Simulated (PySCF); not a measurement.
# Ways to converge the SCF of S2 (triplet)

The same problem is solved with other solver options, one edit a run.

Method: method and basis as typed in the scripts; program: PySCF 2.14.0.

1 further run of the same task is left out (it didn't finish).

## (1) The starting structure

S2 (triplet): 2 atoms, charge 0, spin multiplicity 3.

Bond lengths: S1–S2 1.773 Å.

## (2) Base script

File input.py:

```python
from pyscf import gto, dft

mol = gto.M(
    atom='S 0 0 0; S 0 0 1.773',
    basis='6-31g',
    charge=0,
    spin=2,
    verbose=4,
)
mf = dft.UKS(mol, xc='mn15l')
mf.kernel()
mf.analyze()
print('orbital energies (hartree):', [e[max(0, n-3):n+3].round(4) for e, n in zip(mf.mo_energy, mol.nelec)])
```

Command:

```
> OMP_NUM_THREADS=1 python input.py
```

Its log is not repeated here.

It gives: E(SCF) = -796.085922 Eh, 6 cycles, ⟨S²⟩ = 2.004, μ = 0.00 D.

The bond length is a typed value, not an optimised one. The triplet is typed in the script; nothing here shows that it is the ground state.

## (3) Convergence threshold 0.001 hartree

Run 1 changes convergence threshold: default → 0.001 hartree.

Changes to input.py since step 2:

```diff
@@ -10,2 +10,3 @@
 mf = dft.UKS(mol, xc='mn15l')
+mf.conv_tol = 0.001
 mf.kernel()
```

Command:

```
> OMP_NUM_THREADS=1 python input.py
```

The log of the run:

```text
PySCF version 2.14.0

[INPUT] verbose = 4
[INPUT] num. atoms = 2
[INPUT] num. electrons = 32
[INPUT] charge = 0
[INPUT] spin (= nelec alpha-beta = 2S) = 2
[INPUT] symmetry False subgroup None
[INPUT] Mole.unit = angstrom
[INPUT] Symbol           X                Y                Z      unit          X                Y                Z       unit  Magmom
[INPUT]  1 S      0.000000000000   0.000000000000   0.000000000000 AA    0.000000000000   0.000000000000   0.000000000000 Bohr   0.0
[INPUT]  2 S      0.000000000000   0.000000000000   1.773000000000 AA    0.000000000000   0.000000000000   3.350484418854 Bohr   0.0

nuclear repulsion = 76.4068618136041
number of shells = 14
number of NR pGTOs = 92
number of NR cGTOs = 26
basis = 6-31g
ecp = {}

******** <class 'pyscf.dft.uks.UKS'> ********
method = UKS
initial guess = minao
damping factor = 0
level_shift factor = 0
DIIS = <class 'pyscf.scf.diis.CDIIS'>
diis_start_cycle = 1
diis_space = 8
diis_damp = 0
SCF conv_tol = 0.001
SCF conv_tol_grad = None
SCF max_cycles = 50
direct_scf = True
direct_scf_tol = 1e-13
number electrons alpha = 17  beta = 15
XC library pyscf.dft.libxc version 7.0.0
    S. Lehtola, C. Steigemann, M. J.T. Oliveira, and M. A.L. Marques.,  SoftwareX 7, 1–5 (2018)
XC functionals = mn15l
    H. S. Yu, X. He, and D. G. Truhlar.,  J. Chem. Theory Comput. 12, 1280-1293 (2016)
    H. S. Yu, X. He, and D. G. Truhlar.,  J. Chem. Theory Comput. 12, 1280-1293 (2016)
radial grids:
    Treutler-Ahlrichs [JCP 102, 346 (1995); DOI:10.1063/1.469408] (M4) radial grids

becke partition: Becke, JCP 88, 2547 (1988); DOI:10.1063/1.454033
pruning grids: <function nwchem_prune>
grids dens level: 3
symmetrized grids: False
atomic radii adjust function: <function treutler_atomic_radii_adjust>
small_rho_cutoff = 0
Set gradient conv threshold to 0.0316228
tot grids = 37760
init E= -796.528540711715
[... the frontier-level lines of each cycle are left out ...]

cycle= 1 E= -796.080087404388  delta_E= 0.448  |g|= 0.073  |ddm|=  1.6
cycle= 2 E= -796.085198793569  delta_E= -0.00511  |g|= 0.0297  |ddm|= 0.306
cycle= 3 E= -796.085900257151  delta_E= -0.000701  |g|= 0.00504  |ddm|= 0.0724
Extra cycle  E= -796.085917632858  delta_E= -1.74e-05  |g|= 0.00246  |ddm|= 0.0186
converged SCF energy = -796.085917632858  <S^2> = 2.0041159  2S+1 = 3.0027427
**** SCF Summaries ****
Total Energy =                        -796.085917632857672
Nuclear Repulsion Energy =              76.406861813604067
One-electron Energy =                -1250.123316829321766
Two-electron Energy =                  377.630537382860041
Two-electron Coulomb Energy =          428.894009945317237
DFT Exchange-Correlation Energy =      -51.263472562457210
**** MO energy ****
                             alpha | beta                alpha | beta
MO #1   energy= -88.6227314341401  | -88.6141664112115  occ= 1 | 1
MO #2   energy= -88.6225961797665  | -88.6140322088766  occ= 1 | 1
MO #3   energy= -7.98284411645151  | -7.97908621791913  occ= 1 | 1
MO #4   energy= -7.98243600969862  | -7.97866755755953  occ= 1 | 1
MO #5   energy= -5.9267193226621   | -5.92119561126408  occ= 1 | 1
MO #6   energy= -5.92453197579925  | -5.91902880113431  occ= 1 | 1
MO #7   energy= -5.91890897082867  | -5.90970043378336  occ= 1 | 1
MO #8   energy= -5.91890897082866  | -5.90970043378335  occ= 1 | 1
MO #9   energy= -5.91873012724977  | -5.90952263038409  occ= 1 | 1
MO #10  energy= -5.91873012724976  | -5.90952263038408  occ= 1 | 1
MO #11  energy= -0.930008242220429 | -0.887476242394232 occ= 1 | 1
MO #12  energy= -0.599697775104041 | -0.543531275238689 occ= 1 | 1
MO #13  energy= -0.40266947171858  | -0.360109118368192 occ= 1 | 1
MO #14  energy= -0.402669471718576 | -0.352107776489301 occ= 1 | 1
MO #15  energy= -0.398561292503683 | -0.352107776489298 occ= 1 | 1
MO #16  energy= -0.224548290935019 | -0.162784617723057 occ= 1 | 0
MO #17  energy= -0.224548290935012 | -0.16278461772305  occ= 1 | 0
MO #18  energy= 0.0273777083091977 | 0.0532148647684751 occ= 0 | 0
MO #19  energy= 0.257498634946061  | 0.259448644770648  occ= 0 | 0
MO #20  energy= 0.334063031435368  | 0.347865885418243  occ= 0 | 0
MO #21  energy= 0.334063031435385  | 0.361305811836676  occ= 0 | 0
MO #22  energy= 0.335828814413608  | 0.361305811836696  occ= 0 | 0
MO #23  energy= 0.389798176466511  | 0.41626215587688   occ= 0 | 0
MO #24  energy= 0.397764535439673  | 0.43934916956184   occ= 0 | 0
MO #25  energy= 0.397764535439689  | 0.43934916956185   occ= 0 | 0
MO #26  energy= 0.531262821754854  | 0.56828570821016   occ= 0 | 0

To work with the spin densities directly, `use mulliken_meta_spin()` only printing them here.

 ** Mulliken spin pop alpha/beta on meta-lowdin orthogonal AOs **
 ** Mulliken Spin Density (per AO)  **
spin_pop of  0 S 1s        0.00000
spin_pop of  0 S 2s       -0.00000
spin_pop of  0 S 3s        0.00708
spin_pop of  0 S 4s       -0.00089
spin_pop of  0 S 2px       0.00004
spin_pop of  0 S 2py       0.00004
spin_pop of  0 S 2pz      -0.00000
spin_pop of  0 S 3px       0.49710
spin_pop of  0 S 3py       0.49710
spin_pop of  0 S 3pz      -0.00762
spin_pop of  0 S 4px       0.00286
spin_pop of  0 S 4py       0.00286
spin_pop of  0 S 4pz       0.00143
spin_pop of  1 S 1s        0.00000
spin_pop of  1 S 2s       -0.00000
spin_pop of  1 S 3s        0.00708
spin_pop of  1 S 4s       -0.00089
spin_pop of  1 S 2px       0.00004
spin_pop of  1 S 2py       0.00004
spin_pop of  1 S 2pz      -0.00000
spin_pop of  1 S 3px       0.49710
spin_pop of  1 S 3py       0.49710
spin_pop of  1 S 3pz      -0.00762
spin_pop of  1 S 4px       0.00286
spin_pop of  1 S 4py       0.00286
spin_pop of  1 S 4pz       0.00143
 ** Mulliken Spin Density (per atom)  **
spin density of  0 S =      1.00000
spin density of  1 S =      1.00000
 ** Mulliken pop alpha/beta on meta-lowdin orthogonal AOs **
 ** Mulliken pop       alpha | beta **
pop of  0 S 1s        1.00000 | 1.00000
pop of  0 S 2s        0.99994 | 0.99994
pop of  0 S 3s        0.91314 | 0.90605
pop of  0 S 4s        0.00811 | 0.00900
pop of  0 S 2px       0.99999 | 0.99995
pop of  0 S 2py       0.99999 | 0.99995
pop of  0 S 2pz       0.99994 | 0.99994
pop of  0 S 3px       0.99676 | 0.49966
pop of  0 S 3py       0.99676 | 0.49966
pop of  0 S 3pz       0.56776 | 0.57538
pop of  0 S 4px       0.00326 | 0.00040
pop of  0 S 4py       0.00326 | 0.00040
pop of  0 S 4pz       0.01111 | 0.00968
pop of  1 S 1s        1.00000 | 1.00000
pop of  1 S 2s        0.99994 | 0.99994
pop of  1 S 3s        0.91314 | 0.90605
pop of  1 S 4s        0.00811 | 0.00900
pop of  1 S 2px       0.99999 | 0.99995
pop of  1 S 2py       0.99999 | 0.99995
pop of  1 S 2pz       0.99994 | 0.99994
pop of  1 S 3px       0.99676 | 0.49966
pop of  1 S 3py       0.99676 | 0.49966
pop of  1 S 3pz       0.56776 | 0.57538
pop of  1 S 4px       0.00326 | 0.00040
pop of  1 S 4py       0.00326 | 0.00040
pop of  1 S 4pz       0.01111 | 0.00968
In total            17.00000 | 15.00000
 ** Mulliken atomic charges   ( Nelec_alpha | Nelec_beta ) **
charge of  0S =      0.00000  (     8.50000      7.50000 )
charge of  1S =     -0.00000  (     8.50000      7.50000 )
Dipole moment(X, Y, Z, Debye):  0.00000,  0.00000, -0.00000
orbital energies (hartree): [array([-0.3986, -0.2245, -0.2245,  0.0274,  0.2575,  0.3341]), array([-0.3601, -0.3521, -0.3521, -0.1628, -0.1628,  0.0532])]
```

It took 2.1 s on 1 thread of Intel Xeon Platinum 8259CL at 2.50GHz, shared host; peak memory 0.17 GiB.

The convergence threshold (0.001 hartree) was meant as a poor choice; here it moves the energy by under 1 mEh. This run: E(SCF) = -796.085918 Eh, 3 cycles, ⟨S²⟩ = 2.004, μ = 0.00 D.

## (4) Damping 0.8

Run 2 changes damping: none → 0.8.

Changes to input.py since step 2:

```diff
@@ -10,2 +10,4 @@
 mf = dft.UKS(mol, xc='mn15l')
+mf.damp = 0.8
+mf.diis_start_cycle = 8
 mf.kernel()
```

Command:

```
> OMP_NUM_THREADS=1 python input.py
```

The log of the run:

```text
[... 23 set-up lines left out, the same as in an earlier log ...]
damping factor = 0.8
[... 2 set-up lines left out, the same as in an earlier log ...]
diis_start_cycle = 8
[... 2 set-up lines left out, the same as in an earlier log ...]
SCF conv_tol = 1e-09
[... 19 set-up lines left out, the same as in an earlier log ...]
Set gradient conv threshold to 3.16228e-05
[... 1 set-up line left out, the same as in an earlier log ...]
init E= -796.528540711715
[... the frontier-level lines of each cycle are left out ...]

cycle= 1 E= -796.080087404388  delta_E= 0.448  |g|= 0.073  |ddm|=  1.6
cycle= 2 E= -796.082552803761  delta_E= -0.00247  |g|= 0.0543  |ddm|= 0.0619
cycle= 3 E= -796.083930452451  delta_E= -0.00138  |g|= 0.041  |ddm|= 0.0468
cycle= 4 E= -796.084719349319  delta_E= -0.000789  |g|= 0.0313  |ddm|= 0.0357
cycle= 5 E= -796.085181569848  delta_E= -0.000462  |g|= 0.0242  |ddm|= 0.0275
cycle= 6 E= -796.085458215711  delta_E= -0.000277  |g|= 0.0189  |ddm|= 0.0213
cycle= 7 E= -796.085627057443  delta_E= -0.000169  |g|= 0.0149  |ddm|= 0.0165
cycle= 8 E= -796.085907508686  delta_E= -0.00028  |g|= 0.00375  |ddm|= 0.0646
cycle= 9 E= -796.08591971251  delta_E= -1.22e-05  |g|= 0.0017  |ddm|= 0.0125
cycle= 10 E= -796.085921958045  delta_E= -2.25e-06  |g|= 0.000244  |ddm|= 0.00419
cycle= 11 E= -796.085922013037  delta_E= -5.5e-08  |g|= 2.32e-05  |ddm|= 0.000674
cycle= 12 E= -796.085922013667  delta_E= -6.31e-10  |g|= 2.35e-07  |ddm|= 0.000101
Extra cycle  E= -796.085922013667  delta_E= 3.41e-13  |g|= 7.59e-08  |ddm|= 7.94e-07
converged SCF energy = -796.085922013667  <S^2> = 2.0042276  2S+1 = 3.0028171
**** SCF Summaries ****
Total Energy =                        -796.085922013667073
Nuclear Repulsion Energy =              76.406861813604067
One-electron Energy =                -1250.082322690770070
Two-electron Energy =                  377.589538863498888
Two-electron Coulomb Energy =          428.850446473381226
DFT Exchange-Correlation Energy =      -51.260907609882352
**** MO energy ****
                             alpha | beta                alpha | beta
MO #1   energy= -88.6189205519471  | -88.6102863133099  occ= 1 | 1
MO #2   energy= -88.6187852697064  | -88.6101520881199  occ= 1 | 1
MO #3   energy= -7.97977650348468  | -7.97598862079272  occ= 1 | 1
MO #4   energy= -7.97936866782481  | -7.97557001501357  occ= 1 | 1
MO #5   energy= -5.92363643705113  | -5.9180546019406   occ= 1 | 1
MO #6   energy= -5.92144740204176  | -5.91588646878298  occ= 1 | 1
MO #7   energy= -5.91582123769776  | -5.90653287537445  occ= 1 | 1
MO #8   energy= -5.91582123769774  | -5.90653287537442  occ= 1 | 1
MO #9   energy= -5.91564245811657  | -5.90635509029347  occ= 1 | 1
MO #10  energy= -5.91564245811656  | -5.90635509029347  occ= 1 | 1
MO #11  energy= -0.928480240934312 | -0.885615645397875 occ= 1 | 1
MO #12  energy= -0.598539719049014 | -0.542071561285209 occ= 1 | 1
MO #13  energy= -0.401493018001054 | -0.35875623387127  occ= 1 | 1
MO #14  energy= -0.401493018001049 | -0.350809635983611 occ= 1 | 1
MO #15  energy= -0.397364097076277 | -0.35080963598361  occ= 1 | 1
MO #16  energy= -0.223473876599757 | -0.161518238121277 occ= 1 | 0
MO #17  energy= -0.223473876599752 | -0.161518238121271 occ= 1 | 0
MO #18  energy= 0.0283893112918479 | 0.0542751076479082 occ= 0 | 0
MO #19  energy= 0.258384693237647  | 0.260262644159276  occ= 0 | 0
MO #20  energy= 0.334792546134027  | 0.348585721045559  occ= 0 | 0
MO #21  energy= 0.334792546134036  | 0.362265743866896  occ= 0 | 0
MO #22  energy= 0.336499880619735  | 0.362265743866904  occ= 0 | 0
MO #23  energy= 0.390658836824296  | 0.417308568294066  occ= 0 | 0
MO #24  energy= 0.398472878635895  | 0.440244000832017  occ= 0 | 0
MO #25  energy= 0.39847287863592   | 0.440244000832036  occ= 0 | 0
MO #26  energy= 0.53203674208664   | 0.569285193718094  occ= 0 | 0

To work with the spin densities directly, `use mulliken_meta_spin()` only printing them here.

 ** Mulliken spin pop alpha/beta on meta-lowdin orthogonal AOs **
 ** Mulliken Spin Density (per AO)  **
spin_pop of  0 S 1s        0.00000
spin_pop of  0 S 2s       -0.00000
spin_pop of  0 S 3s        0.00722
spin_pop of  0 S 4s       -0.00091
spin_pop of  0 S 2px       0.00004
spin_pop of  0 S 2py       0.00004
spin_pop of  0 S 2pz      -0.00000
spin_pop of  0 S 3px       0.49707
spin_pop of  0 S 3py       0.49707
spin_pop of  0 S 3pz      -0.00778
spin_pop of  0 S 4px       0.00288
spin_pop of  0 S 4py       0.00288
spin_pop of  0 S 4pz       0.00147
spin_pop of  1 S 1s        0.00000
spin_pop of  1 S 2s       -0.00000
spin_pop of  1 S 3s        0.00722
spin_pop of  1 S 4s       -0.00091
spin_pop of  1 S 2px       0.00004
spin_pop of  1 S 2py       0.00004
spin_pop of  1 S 2pz      -0.00000
spin_pop of  1 S 3px       0.49707
spin_pop of  1 S 3py       0.49707
spin_pop of  1 S 3pz      -0.00778
spin_pop of  1 S 4px       0.00288
spin_pop of  1 S 4py       0.00288
spin_pop of  1 S 4pz       0.00147
 ** Mulliken Spin Density (per atom)  **
spin density of  0 S =      1.00000
spin density of  1 S =      1.00000
 ** Mulliken pop alpha/beta on meta-lowdin orthogonal AOs **
 ** Mulliken pop       alpha | beta **
pop of  0 S 1s        1.00000 | 1.00000
pop of  0 S 2s        0.99994 | 0.99994
pop of  0 S 3s        0.91304 | 0.90582
pop of  0 S 4s        0.00813 | 0.00904
pop of  0 S 2px       0.99999 | 0.99994
pop of  0 S 2py       0.99999 | 0.99994
pop of  0 S 2pz       0.99994 | 0.99994
pop of  0 S 3px       0.99676 | 0.49968
pop of  0 S 3py       0.99676 | 0.49968
pop of  0 S 3pz       0.56788 | 0.57566
pop of  0 S 4px       0.00325 | 0.00037
pop of  0 S 4py       0.00325 | 0.00037
pop of  0 S 4pz       0.01107 | 0.00959
pop of  1 S 1s        1.00000 | 1.00000
pop of  1 S 2s        0.99994 | 0.99994
pop of  1 S 3s        0.91304 | 0.90582
pop of  1 S 4s        0.00813 | 0.00904
pop of  1 S 2px       0.99999 | 0.99994
pop of  1 S 2py       0.99999 | 0.99994
pop of  1 S 2pz       0.99994 | 0.99994
pop of  1 S 3px       0.99676 | 0.49968
pop of  1 S 3py       0.99676 | 0.49968
pop of  1 S 3pz       0.56788 | 0.57566
pop of  1 S 4px       0.00325 | 0.00037
pop of  1 S 4py       0.00325 | 0.00037
pop of  1 S 4pz       0.01107 | 0.00959
In total            17.00000 | 15.00000
 ** Mulliken atomic charges   ( Nelec_alpha | Nelec_beta ) **
charge of  0S =      0.00000  (     8.50000      7.50000 )
charge of  1S =     -0.00000  (     8.50000      7.50000 )
Dipole moment(X, Y, Z, Debye):  0.00000,  0.00000, -0.00000
orbital energies (hartree): [array([-0.3974, -0.2235, -0.2235,  0.0284,  0.2584,  0.3348]), array([-0.3588, -0.3508, -0.3508, -0.1615, -0.1615,  0.0543])]
```

Run time: 4.3 s. Hardware: 1 thread of Intel Xeon Platinum 8259CL at 2.50GHz, shared host; peak memory 0.17 GiB.

Outcome: E(SCF) = -796.085922 Eh (no change), 12 cycles, ⟨S²⟩ = 2.004, μ = 0.00 D.

The script also starts DIIS later, which adds to the count of cycles.

## (5) Level shift 0.1 hartree

Run 3 changes level shift: none → 0.1 hartree.

Changes to input.py since step 2:

```diff
@@ -10,2 +10,3 @@
 mf = dft.UKS(mol, xc='mn15l')
+mf.level_shift = 0.1
 mf.kernel()
```

Command:

```
> OMP_NUM_THREADS=1 python input.py
```

The log of the run:

```text
[... 24 set-up lines left out, the same as in an earlier log ...]
level_shift factor = 0.1
[... 26 set-up lines left out, the same as in an earlier log ...]
init E= -796.528540711715
[... the frontier-level lines of each cycle are left out ...]

cycle= 1 E= -796.075674079023  delta_E= 0.453  |g|= 0.0989  |ddm|= 1.55
cycle= 2 E= -796.085322190805  delta_E= -0.00965  |g|= 0.0277  |ddm|= 0.362
cycle= 3 E= -796.085905493577  delta_E= -0.000583  |g|= 0.00415  |ddm|= 0.0744
cycle= 4 E= -796.085921030757  delta_E= -1.55e-05  |g|= 0.000803  |ddm|= 0.011
cycle= 5 E= -796.085921988178  delta_E= -9.57e-07  |g|= 0.000127  |ddm|= 0.00267
cycle= 6 E= -796.085922013204  delta_E= -2.5e-08  |g|= 1.64e-05  |ddm|= 0.000436
cycle= 7 E= -796.08592201366  delta_E= -4.56e-10  |g|= 2.16e-06  |ddm|= 6.68e-05
Extra cycle  E= -796.085922013667  delta_E= -7.39e-12  |g|= 3.77e-07  |ddm|= 1.02e-05
converged SCF energy = -796.085922013667  <S^2> = 2.0042275  2S+1 = 3.002817
**** SCF Summaries ****
Total Energy =                        -796.085922013666959
Nuclear Repulsion Energy =              76.406861813604067
One-electron Energy =                -1250.082319588116661
Two-electron Energy =                  377.589535760845536
Two-electron Coulomb Energy =          428.850443142857671
DFT Exchange-Correlation Energy =      -51.260907382012135
**** MO energy ****
                             alpha | beta                alpha | beta
MO #1   energy= -88.6189203470451  | -88.6102861706251  occ= 1 | 1
MO #2   energy= -88.6187850648054  | -88.6101519454298  occ= 1 | 1
MO #3   energy= -7.97977634222811  | -7.9759884830069   occ= 1 | 1
MO #4   energy= -7.97936850646075  | -7.97556987727868  occ= 1 | 1
MO #5   energy= -5.92363625362439  | -5.91805446956103  occ= 1 | 1
MO #6   energy= -5.92144721864727  | -5.91588633625748  occ= 1 | 1
MO #7   energy= -5.9158210560733   | -5.90653276292654  occ= 1 | 1
MO #8   energy= -5.91582105607327  | -5.90653276292652  occ= 1 | 1
MO #9   energy= -5.91564227646632  | -5.90635497781851  occ= 1 | 1
MO #10  energy= -5.9156422764663   | -5.90635497781849  occ= 1 | 1
MO #11  energy= -0.928480042948388 | -0.885615765426858 occ= 1 | 1
MO #12  energy= -0.598539543417337 | -0.542071635530371 occ= 1 | 1
MO #13  energy= -0.401492897108323 | -0.35875622205528  occ= 1 | 1
MO #14  energy= -0.401492897108321 | -0.350809683776675 occ= 1 | 1
MO #15  energy= -0.397363986321467 | -0.350809683776673 occ= 1 | 1
MO #16  energy= -0.223473730238146 | -0.161518293191542 occ= 1 | 0
MO #17  energy= -0.223473730238144 | -0.161518293191541 occ= 1 | 0
MO #18  energy= 0.0283893979306291 | 0.0542751540276259 occ= 0 | 0
MO #19  energy= 0.258384763526593  | 0.26026272939065   occ= 0 | 0
MO #20  energy= 0.334792702472543  | 0.348585826554748  occ= 0 | 0
MO #21  energy= 0.33479270247255   | 0.36226570114074   occ= 0 | 0
MO #22  energy= 0.336499910634957  | 0.362265701140758  occ= 0 | 0
MO #23  energy= 0.390658903424632  | 0.417308619695016  occ= 0 | 0
MO #24  energy= 0.398472996084166  | 0.440243932623326  occ= 0 | 0
MO #25  energy= 0.398472996084176  | 0.440243932623328  occ= 0 | 0
MO #26  energy= 0.532036911926931  | 0.56928508323087   occ= 0 | 0

To work with the spin densities directly, `use mulliken_meta_spin()` only printing them here.

 ** Mulliken spin pop alpha/beta on meta-lowdin orthogonal AOs **
 ** Mulliken Spin Density (per AO)  **
spin_pop of  0 S 1s        0.00000
spin_pop of  0 S 2s       -0.00000
spin_pop of  0 S 3s        0.00722
spin_pop of  0 S 4s       -0.00091
spin_pop of  0 S 2px       0.00004
spin_pop of  0 S 2py       0.00004
spin_pop of  0 S 2pz      -0.00000
spin_pop of  0 S 3px       0.49707
spin_pop of  0 S 3py       0.49707
spin_pop of  0 S 3pz      -0.00778
spin_pop of  0 S 4px       0.00288
spin_pop of  0 S 4py       0.00288
spin_pop of  0 S 4pz       0.00147
spin_pop of  1 S 1s        0.00000
spin_pop of  1 S 2s       -0.00000
spin_pop of  1 S 3s        0.00722
spin_pop of  1 S 4s       -0.00091
spin_pop of  1 S 2px       0.00004
spin_pop of  1 S 2py       0.00004
spin_pop of  1 S 2pz      -0.00000
spin_pop of  1 S 3px       0.49707
spin_pop of  1 S 3py       0.49707
spin_pop of  1 S 3pz      -0.00778
spin_pop of  1 S 4px       0.00288
spin_pop of  1 S 4py       0.00288
spin_pop of  1 S 4pz       0.00147
 ** Mulliken Spin Density (per atom)  **
spin density of  0 S =      1.00000
spin density of  1 S =      1.00000
 ** Mulliken pop alpha/beta on meta-lowdin orthogonal AOs **
 ** Mulliken pop       alpha | beta **
pop of  0 S 1s        1.00000 | 1.00000
pop of  0 S 2s        0.99994 | 0.99994
pop of  0 S 3s        0.91304 | 0.90582
pop of  0 S 4s        0.00813 | 0.00904
pop of  0 S 2px       0.99999 | 0.99994
pop of  0 S 2py       0.99999 | 0.99994
pop of  0 S 2pz       0.99994 | 0.99994
pop of  0 S 3px       0.99676 | 0.49968
pop of  0 S 3py       0.99676 | 0.49968
pop of  0 S 3pz       0.56788 | 0.57566
pop of  0 S 4px       0.00325 | 0.00037
pop of  0 S 4py       0.00325 | 0.00037
pop of  0 S 4pz       0.01107 | 0.00959
pop of  1 S 1s        1.00000 | 1.00000
pop of  1 S 2s        0.99994 | 0.99994
pop of  1 S 3s        0.91304 | 0.90582
pop of  1 S 4s        0.00813 | 0.00904
pop of  1 S 2px       0.99999 | 0.99994
pop of  1 S 2py       0.99999 | 0.99994
pop of  1 S 2pz       0.99994 | 0.99994
pop of  1 S 3px       0.99676 | 0.49968
pop of  1 S 3py       0.99676 | 0.49968
pop of  1 S 3pz       0.56788 | 0.57566
pop of  1 S 4px       0.00325 | 0.00037
pop of  1 S 4py       0.00325 | 0.00037
pop of  1 S 4pz       0.01107 | 0.00959
In total            17.00000 | 15.00000
 ** Mulliken atomic charges   ( Nelec_alpha | Nelec_beta ) **
charge of  0S =      0.00000  (     8.50000      7.50000 )
charge of  1S =     -0.00000  (     8.50000      7.50000 )
Dipole moment(X, Y, Z, Debye):  0.00000, -0.00000, -0.00000
orbital energies (hartree): [array([-0.3974, -0.2235, -0.2235,  0.0284,  0.2584,  0.3348]), array([-0.3588, -0.3508, -0.3508, -0.1615, -0.1615,  0.0543])]
```

It took 3 s on 1 thread of Intel Xeon Platinum 8259CL at 2.50GHz, shared host.

Result: E(SCF) = -796.085922 Eh (no change), 7 cycles, ⟨S²⟩ = 2.004, μ = 0.00 D.

(Part 1 of 2 ends here.)
